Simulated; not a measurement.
**CHSi (doublet): correlated methods under varied settings at distance Si1–C2 = 2.320 Å**

Aim: run CHSi (doublet) at one geometry under a spread of methods and options, and see what each costs and gives.

The runs use an electronic-structure code, Gaussian basis; the settings change from run to run.

24 further runs of the same task are left out: 1 for a mislabelled method, 5 for a known fault of the program, 16 that didn't finish, 2 set aside as unsound or not needed.

### Step 1. The geometry

The geometry derives from a PBE0/def2-TZVP stationary point (not a proven minimum). One bond is set to the value named and the two fragments are kept rigid.

3 atoms, charge 0, spin multiplicity 2.

Atoms are counted from 1 here; the program's logs count them from 0.

Bond lengths: C2–H3 1.079 Å.

Geometry (Å):

```xyz
3
CHSi
Si    0.0000    0.0000   -1.9065
C     0.0000    0.0000    0.4135
H     0.0000    0.0000    1.4929
```

### Step 2. CASSCF(5,6)/6-31G

The input, in.yaml:

```yaml
crystal:
  periodic: [false, false, false]
  atoms:
    - {symbol: Si, position_ang: [0.000000, 0.000000, -1.906474]}
    - {symbol: C, position_ang: [0.000000, 0.000000, 0.413526]}
    - {symbol: H, position_ang: [0.000000, 0.000000, 1.492949]}
basis:
  gaussian: {orbitals: 6-31G}
magnetization: {spin_polarized: false, initial_magnetization: 1}
correlation: {active_space: {window: {electrons: 5, orbitals: 6}, states: [{multiplicity: 2, weights: [1, 1, 1]}]}}
```

The run is started by

```bash
$ dft run in.yaml --threads 1 --pin off --events-out ev --progress --plain --max-ram 2393MiB
```

Standard output:

```text
Functional definition: HF
  name "HF"
  cite "Fock, Z. Phys. 61, 126 (1930) doi:10.1007/BF01340294"
  parent pbe
  exchange = exact_x
  correlation = 0
498 factors; integrals over basis functions are off by at most 6.9e-8 eV
mean field evaluation 1: about -8897.9750 eV, gradient 2.0e1 eV
mean field evaluation 2: about -8897.9756 eV, gradient 2.0e1 eV
mean field evaluation 4: about -8899.8845 eV, gradient 2.1e0 eV
mean field evaluation 8: about -8899.9207 eV, gradient 2.8e-1 eV
mean field evaluation 16: about -8900.5802 eV, gradient 1.1e-4 eV
mean field evaluation 32: about -8899.0075 eV, gradient 1.8e1 eV
mean field evaluation 64: about -8896.6735 eV, gradient 1.8e0 eV
mean field evaluation 96: about -8899.8527 eV, gradient 5.8e0 eV
mean field evaluation 128: about -8900.5578 eV, gradient 8.0e-1 eV
mean field -8900.58019219 eV, -327.0902890331 hartree, gradient 2.4e-6 eV, S^2 0.750000; 12 other end points of the search recorded, 0 dependent functions left out
reference -8900.58019219 eV, -327.0902890331 hartree; 11, 10 occupied and 13, 14 virtual orbitals, 498 factors
state -8903.42481399 eV, -327.1948269561 hartree
state -8903.42426830 eV, -327.1948069022 hartree
state -8901.78987511 eV, -327.1347440603 hartree
Total energy: -8902.87965246 eV, -327.1747926395 hartree
```

Wall time 1.5 s (1 thread of Intel Xeon Platinum 8488C, shared host).

From the report: 300 determinants; active occupations (of the averaged states) 1.90, 1.31, 1.06, 0.35, 0.29, 0.09.

### Step 3. CASSCF(3,5)/6-31G*

The input, in.yaml:

```yaml
crystal:
  periodic: [false, false, false]
  atoms:
    - {symbol: Si, position_ang: [0.000000, 0.000000, -1.906474]}
    - {symbol: C, position_ang: [0.000000, 0.000000, 0.413526]}
    - {symbol: H, position_ang: [0.000000, 0.000000, 1.492949]}
basis:
  gaussian: {orbitals: "6-31G*", fitting: {mean_field: def2-universal-jkfit}}
magnetization: {spin_polarized: false, initial_magnetization: 1}
correlation: {active_space: {window: {electrons: 3, orbitals: 5}}}
scf: {lower_state_search: off}
```

The command is unchanged.

Standard output:

```text
Functional definition: HF
  name "HF"
  cite "Fock, Z. Phys. 61, 126 (1930) doi:10.1007/BF01340294"
  parent pbe
  exchange = exact_x
  correlation = 0
these checks for a lower state are left out or cut short: stability, starts, cluster_reference, orbital_swaps, neighbouring_geometries, increment
221 factors; integrals over basis functions are off by at most 1.1e-1 eV
mean field evaluation 1: about -8898.2042 eV, gradient 2.1e1 eV
mean field evaluation 2: about -8893.7903 eV, gradient 3.9e1 eV
mean field evaluation 4: about -8900.3084 eV, gradient 6.7e-1 eV
mean field evaluation 8: about -8900.3103 eV, gradient 1.3e-1 eV
mean field -8900.94394028 eV, -327.1036565287 hartree, gradient 1.3e-6 eV, S^2 0.750000; 0 other end points of the search recorded, 0 dependent functions left out
reference -8900.94394028 eV, -327.1036565287 hartree; 11, 10 occupied and 25, 26 virtual orbitals, 221 factors
state -8902.71371151 eV, -327.1686944220 hartree
Total energy: -8902.71371151 eV, -327.1686944220 hartree
Checks for a lower state left out: stability, starts, cluster_reference, orbital_swaps, neighbouring_geometries, increment
```

Run time: 0.27 s. Hardware: 1 thread of Intel Xeon Platinum 8488C, shared host.

From the report: 50 determinants; active occupations 1.63, 0.97, 0.36, 0.04, 0.00.

### Step 4. CISDT/6-31G

The input, in.yaml:

```yaml
crystal:
  periodic: [false, false, false]
  atoms:
    - {symbol: Si, position_ang: [0.000000, 0.000000, -1.906474]}
    - {symbol: C, position_ang: [0.000000, 0.000000, 0.413526]}
    - {symbol: H, position_ang: [0.000000, 0.000000, 1.492949]}
basis:
  gaussian: {orbitals: 6-31G}
magnetization: {spin_polarized: false, initial_magnetization: 1}
correlation: {active_space: {ras: {orbitals: [4, 1, 13], electrons: 9, max_holes: 3, max_particles: 3}, fixed_orbitals: true}}
accuracy: high
```

Same command.

Standard output:

```text
Functional definition: HF
  name "HF"
  cite "Fock, Z. Phys. 61, 126 (1930) doi:10.1007/BF01340294"
  parent pbe
  exchange = exact_x
  correlation = 0
510 factors; integrals over basis functions are off by at most 3.5e-9 eV
mean field evaluation 1: about -8897.9748 eV, gradient 2.0e1 eV
mean field evaluation 2: about -8897.9754 eV, gradient 2.0e1 eV
mean field evaluation 4: about -8899.8845 eV, gradient 2.1e0 eV
mean field evaluation 8: about -8899.9207 eV, gradient 2.8e-1 eV
mean field evaluation 16: about -8900.5802 eV, gradient 1.4e-4 eV
mean field evaluation 32: about -8895.0826 eV, gradient 8.9e0 eV
mean field evaluation 64: about -8896.4214 eV, gradient 3.1e-4 eV
mean field evaluation 96: about -8899.4986 eV, gradient 1.0e0 eV
mean field evaluation 128: about -8900.1489 eV, gradient 1.4e0 eV
mean field -8900.58019219 eV, -327.0902890331 hartree, gradient 2.2e-8 eV, S^2 0.750000; 12 other end points of the search recorded, 0 dependent functions left out
reference -8900.58019219 eV, -327.0902890331 hartree; 11, 10 occupied and 13, 14 virtual orbitals, 510 factors
state -8905.15635648 eV, -327.2584599689 hartree
Total energy: -8905.15635648 eV, -327.2584599689 hartree
```

Wall time 2.9 s (1 thread of Intel Xeon Platinum 8488C, shared host).

From the report: 32,808 determinants.

### Step 5. BCCD on UHF/6-31G

The input, in.yaml:

```yaml
crystal:
  periodic: [false, false, false]
  atoms:
    - {symbol: Si, position_ang: [0.000000, 0.000000, -1.906474]}
    - {symbol: C, position_ang: [0.000000, 0.000000, 0.413526]}
    - {symbol: H, position_ang: [0.000000, 0.000000, 1.492949]}
basis:
  gaussian: {orbitals: 6-31G}
magnetization: {spin_polarized: true, initial_magnetization: 1}
correlation: {method: bccd, electrons: outside_noble_gas}
```

The command is unchanged.

Standard output (excerpt; [...] marks lines left out):

```text
Functional definition: HF
  name "HF"
  cite "Fock, Z. Phys. 61, 126 (1930) doi:10.1007/BF01340294"
  parent pbe
[...]
299 factors; integrals over basis functions are off by at most 2.8e-4 eV
[...]
mean field -8902.38177318 eV, -327.1564959132 hartree, gradient 1.6e-6 eV, S^2 1.815446; 18 other end points of the search recorded, 0 dependent functions left out
determinant -8902.38177318 eV, -327.1564959132 hartree, with singles and doubles -8905.35676027 eV, -327.2658246723 hartree
determinant -8901.41984866 eV, -327.1211458393 hartree, with singles and doubles -8904.99764669 eV, -327.2526274916 hartree
determinant -8901.41145367 eV, -327.1208373290 hartree, with singles and doubles -8904.93403328 eV, -327.2502897420 hartree
determinant -8901.40433835 eV, -327.1205758459 hartree, with singles and doubles -8904.95862869 eV, -327.2511936068 hartree
[...]
determinant -8901.41145367 eV, -327.1208373290 hartree, with singles and doubles -8905.11687337 eV, -327.2570089915 hartree
determinant -8901.40433835 eV, -327.1205758459 hartree, with singles and doubles -8905.15964155 eV, -327.2585806929 hartree
determinant -8900.38696292 eV, -327.0831879884 hartree, with singles and doubles -8905.13079052 eV, -327.2575204373 hartree
6 core orbitals not correlated: weight in the atoms' cores, before any rotation towards them, 1.000 or more for the frozen orbitals, at most 0.000 for the correlated occupied ones
reference -8902.38177318 eV, -327.1564959132 hartree; 5, 4 occupied and 13, 14 virtual orbitals, 299 factors
second order -2.07412392 eV of doubles, -0.00000000 eV of singles
cycle   1  -3.03388576 eV  change    1.3e-2 eV  update   6.2e-2
[...]
cycle  20  -2.96936640 eV  change    1.7e-6 eV  update   4.2e-6
WARN: the results are in doubt because among natural orbitals full CI differs from the method by -0.183 eV
Total energy: -8905.35113957 eV, -327.2656181155 hartree
In doubt: among natural orbitals full CI differs from the method by -0.183 eV
```

Wall time 2.6 s (1 thread of Intel Xeon Platinum 8488C, shared host).

From the report: ⟨S²⟩ of the determinant 1.815 (pure doublet: 0.75); correlation -2.9694 eV; largest double amplitude 0.25. The determinant is far from a pure spin state, so its energy mixes those of several spin states (harmless only where they are near-degenerate, as at dissociation). Mind the lines of doubt at the end of the log.

### Step 6. MRCISD+Q(3,4)/6-31G

Changes to in.yaml since step 5:

```diff
@@ -8,3 +8,3 @@
   gaussian: {orbitals: 6-31G}
-magnetization: {spin_polarized: true, initial_magnetization: 1}
-correlation: {method: bccd, electrons: outside_noble_gas}
+magnetization: {spin_polarized: false, initial_magnetization: 1}
+correlation: {method: fic_mrcisd_q, electrons: valence, active_space: {window: {electrons: 3, orbitals: 4}, states: [{multiplicity: 2, weights: [1, 1, 0.5, 1]}]}}
```

Same command.

Standard output (excerpt; [...] marks lines left out):

```text
Functional definition: HF
  name "HF"
  cite "Fock, Z. Phys. 61, 126 (1930) doi:10.1007/BF01340294"
  parent pbe
[...]
498 factors; integrals over basis functions are off by at most 6.9e-8 eV
[...]
mean field -8900.58019219 eV, -327.0902890331 hartree, gradient 2.4e-6 eV, S^2 0.750000; 12 other end points of the search recorded, 0 dependent functions left out
reference -8900.58019219 eV, -327.0902890331 hartree; 11, 10 occupied and 13, 14 virtual orbitals, 498 factors
state -8902.27300278 eV, -327.1524986748 hartree
state -8902.27300278 eV, -327.1524986748 hartree
state -8900.71061598 eV, -327.0950820189 hartree
state -8900.71061598 eV, -327.0950820189 hartree
contracted CI cycle   1: correlation 0.00000000 eV, 0.0000000000 hartree, residual 1.15e1 eV
contracted CI cycle   2: correlation -2.84463144 eV, -0.1045382774 hartree, residual 2.55e0 eV
[...]
contracted CI cycle   5: correlation -2.97581388 eV, -0.1093591431 hartree, residual 7.00e-2 eV
contracted CI cycle   6: correlation -2.97594939 eV, -0.1093641229 hartree, residual 2.23e-2 eV
contracted CI cycle   7: correlation -2.97596457 eV, -0.1093646809 hartree, residual 8.69e-3 eV
contracted CI cycle   8: correlation -2.97596706 eV, -0.1093647721 hartree, residual 3.44e-3 eV
contracted CI cycle   9: correlation -2.97596744 eV, -0.1093647861 hartree, residual 1.44e-3 eV
contracted CI cycle  10: correlation -2.97596750 eV, -0.1093647885 hartree, residual 5.77e-4 eV
state -8900.71061598 eV, -327.0950820189 hartree; corrected -8903.95658685 eV, -327.2143692481 hartree
state -8900.71061598 eV, -327.0950820189 hartree; corrected -8903.95658685 eV, -327.2143692481 hartree
an earlier search ended where averaged states of different weights were degenerate, so these states were given the mean of their weights and the orbitals were optimised with it
Total energy: -8904.93089204 eV, -327.2501743033 hartree
```

Wall time 1.2 s (1 thread of Intel Xeon Platinum 8488C, shared host).

From the report: 12 determinants; active occupations (of the averaged states) 1.16, 1.16, 0.34, 0.34.

(Part 1 of 2 ends here.)
